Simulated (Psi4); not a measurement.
**C2H2F2 (vinylidene fluoride): B3LYP/6-31G(d) (spherical functions)**

What is the vertical ionisation energy of C2H2F2 (vinylidene fluoride) at B3LYP/6-31G* (spherical functions)? 

Program for the calculation: Psi4 1.11.

2 further runs of the same task are left out: 2 set aside as unsound or not needed. Runs told in other sessions of the task aren't counted.

**The experiment to reproduce.**

From NIST CCCBDB, for the gas: dipole moment 1.38 D.

How close the calculation comes is told below.

### 1 Starting point

The species is C2H2F2 (6 atoms), meant as a singlet with charge 0. As SMILES, `C=C(F)F`. The coordinates come from a PBE0-D4/def2-TZVP relaxation.

Bond lengths: C1–C2 1.315 Å, C2–F3 1.313 Å, C2–F4 1.313 Å, C1–H5 1.079 Å, C1–H6 1.079 Å. Angles: C1–C2–F3 125.2°, C1–C2–F4 125.2°, F3–C2–F4 109.6°, C2–C1–H5 119.7°, C2–C1–H6 119.7°, H5–C1–H6 120.6°.

### 2 Energy and gradient at B3LYP/6-31G(d) (spherical functions)

Contents of job.in:

```
memory 1600 MB

molecule mol {
  0 1
  C
  C 1 r2
  F 2 r3 1 a3
  F 2 r4 3 a4 1 d4
  H 1 r5 2 a5 3 d5
  H 1 r6 5 a6 2 d6

  r2 = 1.314656
  r3 = 1.313242
  a3 = 125.18537
  r4 = 1.313249
  a4 = 109.62663
  d4 = 179.9995
  r5 = 1.078669
  a5 = 119.68351
  d5 = -179.99828
  r6 = 1.078712
  a6 = 120.63326
  d6 = -179.99501
  units angstrom
  symmetry c1
}

set {
  basis 6-31G*
  reference rks
  puream true
  e_convergence 1e-09
  d_convergence 1e-08
  scf_type pk
  dft_radial_points 99
  dft_spherical_points 590
}

energy_value, wavefunction = gradient('b3lyp', return_wfn=True)
oeprop(wavefunction, 'LOWDIN_CHARGES', 'MULLIKEN_CHARGES', 'DIPOLE', title='B3LYP')
```

Run with:

```sh
psi4 -n 1 job.in job.out
```

job.out:

```text
[...]
  Running in c1 symmetry.
[...]
  Nuclear repulsion =  118.253193135146773
[...]
  Multiplicity = 1
[...]
  Nalpha       = 16
  Nbeta        = 16
[...]
    Number of basis functions: 60
[...]
   @RKS iter   1:  -276.86977395636893   -1.34781e-01   1.03233e-02 DIIS/ADIIS
[...]
   @RKS iter  10:  -277.05494408418019   -1.27329e-11   8.14828e-09 DIIS
[...]
    Orbital Energies [Eh]
    ---------------------
    Doubly Occupied:
       1A    -24.730486     2A    -24.730442     3A    -10.352678
       4A    -10.182578     5A     -1.290293     6A     -1.227369
       7A     -0.782145     8A     -0.638181     9A     -0.577456
      10A     -0.521044    11A     -0.520796    12A     -0.443249
      13A     -0.440421    14A     -0.429075    15A     -0.407308
      16A     -0.260712
[...]
  @RKS Final Energy:  -277.05494408418019
   => Energetics <=
    Nuclear Repulsion Energy =            118.2531931351467733
    One-Electron Energy =                -616.6648579221802038
    Two-Electron Energy =                 247.6677260636697895
    DFT Exchange-Correlation Energy =     -26.3110053608165373
    Empirical Dispersion Energy =           0.0000000000000000
    VV10 Nonlocal Energy =                  0.0000000000000000
    Total Energy =                       -277.0549440841801925
[...]
  -Total Gradient:
     Atom            X                  Y                   Z
    ------   -----------------  -----------------  -----------------
       1       -0.000003855276     0.000021162260     0.008498615561
       2        0.000000801210     0.000000176344     0.000989682753
       3       -0.000000149350     0.011684602777    -0.006577924630
       4        0.000000455361    -0.011679240927    -0.006569408914
       5        0.000001108614    -0.001072471424     0.001831965882
       6        0.000001639578     0.001045872011     0.001815390696
[...]
 Multipole Moments:
 ------------------------------------------------------------------------------------
     Multipole            Electronic (a.u.)      Nuclear  (a.u.)        Total (a.u.)
 ------------------------------------------------------------------------------------
 L = 1.  Multiply by 2.5417464519 to convert [e a0] to [Debye]
 Dipole X            :         -0.0000573            0.0000859            0.0000286
 Dipole Y            :          0.0000150           -0.0000102            0.0000048
 Dipole Z            :          4.5176964           -4.8925059           -0.3748095
 Magnitude           :                                                    0.3748095
[...]
  Mulliken Charges: (a.u.)
   Center  Symbol    Alpha    Beta     Spin     Total
       1     C     3.22937  3.22937  0.00000 -0.45874
       2     C     2.67948  2.67948  0.00000  0.64104
       3     F     4.62998  4.62998  0.00000 -0.25996
       4     F     4.62998  4.62998  0.00000 -0.25996
       5     H     0.41559  0.41559  0.00000  0.16881
       6     H     0.41559  0.41559  0.00000  0.16881
   Total alpha = 16.00000, Total beta = 16.00000, Total charge =  0.00000
  Lowdin Charges: (a.u.)
   Center  Symbol    Alpha    Beta     Spin     Total
[...]
```

It took 13 s on 1 thread of Intel Xeon Platinum 8259CL at 2.50GHz (Skylake/Cascade Lake), shared host; peak memory 0.77 GiB.

### 3 The doublet cation at the same level

Contents of calc.py:

```python
import psi4

psi4.set_memory('1600 MB')
psi4.set_num_threads(1)
psi4.set_output_file('output.dat', False)

molecule = psi4.geometry("""
1 2
C
C 1 1.314656
F 2 1.313242 1 125.18537
F 2 1.313249 3 109.62663 1 179.9995
H 1 1.078669 2 119.68351 3 -179.99828
H 1 1.078712 5 120.63326 2 -179.99501
units angstrom
symmetry c1
no_reorient
no_com
""")

options = {'reference': 'uks', 'puream': True, 'e_convergence': 1e-09, 'd_convergence': 1e-08, 'scf_type': 'pk', 'dft_radial_points': 99, 'dft_spherical_points': 590, 'maxiter': 100}
psi4.set_options(options)

energy_value = psi4.gradient('b3lyp/6-31G*', molecule=molecule)
print('gradient / Eh bohr^-1')
print(energy_value.np.round(6))
for k, v in sorted(psi4.core.scalar_variables().items()):
    print(f'{k:45s} {v:18.10f}')
```

Run with:

```sh
python calc.py
```

output.dat (excerpt; [...] marks lines left out):

```text
[...]
  Running in c1 symmetry.
[...]
  Nuclear repulsion =  118.253193135146773
[...]
  Multiplicity = 2
[...]
  Nalpha       = 16
  Nbeta        = 15
[...]
    Number of basis functions: 60
[...]
   @UKS iter   1:  -276.61759553386639    1.17398e-01   6.28828e-03 ADIIS/DIIS
[...]
   @UKS iter  12:  -276.68136363795924   -6.65068e-12   5.61782e-09 DIIS
[...]
   @S^2 Observed:                7.518871598E-01
[...]
  @UKS Final Energy:  -276.68136363795924
   => Energetics <=
    Nuclear Repulsion Energy =            118.2531931351467733
    One-Electron Energy =                -606.7788171841168605
    Two-Electron Energy =                 237.8335474556629947
    DFT Exchange-Correlation Energy =     -25.9892870446521691
    Empirical Dispersion Energy =           0.0000000000000000
    VV10 Nonlocal Energy =                  0.0000000000000000
    Total Energy =                       -276.6813636379592367
  UHF NO Occupations:
  HONO-2 :   14  A 1.9997859
  HONO-1 :   15  A 1.9995149
[...]
 Multipole Moments:
 ------------------------------------------------------------------------------------
     Multipole            Electronic (a.u.)      Nuclear  (a.u.)        Total (a.u.)
 ------------------------------------------------------------------------------------
 L = 1.  Multiply by 2.5417464519 to convert [e a0] to [Debye]
 Dipole X            :         -0.0000575            0.0000859            0.0000284
 Dipole Y            :          0.0000069           -0.0000102           -0.0000034
 Dipole Z            :          3.1557053           -4.8925059           -1.7368006
 Magnitude           :                                                    1.7368006
[...]
  -Total Gradient:
     Atom            X                  Y                   Z
    ------   -----------------  -----------------  -----------------
       1       -0.000005393712     0.000022462188     0.089065926976
       2        0.000002738439     0.000001412433    -0.161021684163
       3       -0.000000355378    -0.024083073914     0.031307392926
       4       -0.000000466735     0.024086229532     0.031316252142
       5        0.000001737271    -0.005639959219     0.004668008629
       6        0.000001740351     0.005613029732     0.004651535596
[...]
```

The script printed:

```text
gradient / Eh bohr^-1
[[-5.00000e-06  2.20000e-05  8.90660e-02]
 [ 3.00000e-06  1.00000e-06 -1.61022e-01]
 [-0.00000e+00 -2.40830e-02  3.13070e-02]
 [-0.00000e+00  2.40860e-02  3.13160e-02]
 [ 2.00000e-06 -5.64000e-03  4.66800e-03]
 [ 2.00000e-06  5.61300e-03  4.65200e-03]]
CURRENT ENERGY                                   -276.6813636380
CURRENT REFERENCE ENERGY                         -276.6813636380
DD SOLVATION ENERGY                                 0.0000000000
DFT FUNCTIONAL TOTAL ENERGY                      -276.6813636380
DFT TOTAL ENERGY                                 -276.6813636380
DFT VV10 ENERGY                                     0.0000000000
DFT XC ENERGY                                     -25.9892870447
GRID ELECTRONS ALPHA                               16.0000000816
GRID ELECTRONS BETA                                15.0000000608
GRID ELECTRONS TOTAL                               31.0000001425
NUCLEAR REPULSION ENERGY                          118.2531931351
ONE-ELECTRON ENERGY                              -606.7788171841
PCM POLARIZATION ENERGY                             0.0000000000
PE ENERGY                                           0.0000000000
SCF ITERATION ENERGY                             -276.6813636380
SCF ITERATIONS                                     12.0000000000
SCF TOTAL ENERGY                                 -276.6813636380
TWO-ELECTRON ENERGY                               237.8335474557
XC GRID RADIAL POINTS                              99.0000000000
XC GRID SPHERICAL POINTS                          590.0000000000
XC GRID TOTAL POINTS                           332240.0000000000
```

It took 23 s on 1 thread of Intel Xeon Platinum 8259CL at 2.50GHz (Skylake/Cascade Lake), shared host; peak memory 0.77 GiB.

### 4 What came out

At B3LYP/6-31G* (spherical functions):

```
                                          quantity          value
                      singlet C2H2F2: total energy  -277.05494 Eh
                     singlet C2H2F2: dipole moment         0.95 D
                       singlet C2H2F2: HOMO energy       -7.09 eV
                       singlet C2H2F2: LUMO energy        0.89 eV
                     singlet C2H2F2: HOMO–LUMO gap        7.99 eV
          singlet C2H2F2: largest force on an atom     0.690 eV/Å
                      doublet cation: total energy  -276.68136 Eh
doublet cation: HOMO energy (highest over α and β)      -16.66 eV
 doublet cation: LUMO energy (lowest over α and β)      -13.22 eV
                              doublet cation: ⟨S²⟩          0.752
          doublet cation: largest force on an atom     8.280 eV/Å
vertical ionisation energy (to the doublet cation)      10.166 eV
```

**Reading.** The vertical ionisation energy comes to 10.17 eV (981 kJ/mol). The largest force (singlet C2H2F2) is 0.69 eV/Å: the shape isn't a stationary point for this species at this level. −ε(HOMO) before ionisation, 7.09 eV, is 3.07 eV below this ionisation energy. At B3LYP/6-31G*: The measured dipole moment is 1.38 D (NIST CCCBDB); the computed value is 0.43 D (31 %) too low.
